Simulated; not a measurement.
For zinc-blende CdS (metastable phase), PBEsol-D3(BJ) (PAW) gives:

```
Item                               Value
------------------------------  --------
equilibrium lattice constant a   5.769 Å
bulk modulus                    66.3 GPa
```

Question: What does Hartree–Fock (PAW) give for the same quantities?

Answer: 
- lattice constant a: 6.038 Å (goes up by 4.7 %)
- bulk modulus: 56.2 GPa (decreases by 15 %)

For comparison: lattice constant a 5.832 Å (measured, room temperature, no zero-point or thermal correction, our sources range from 5.818 to 5.832; as tabulated in arXiv:1206.3780).

Changes are worked out from the printed values.

Unless a cell is named, each level is at its own relaxed cell (PBEsol-D3(BJ) 24.00, Hartree–Fock 27.52 Å³/atom).

Caveats: Hartree–Fock's cell is over a tenth larger in volume than the measured one, which is the level's own overestimate. The program's density-functional and Hartree–Fock values are scalar-relativistic unless marked +SOC, with PAW data made under PBE.
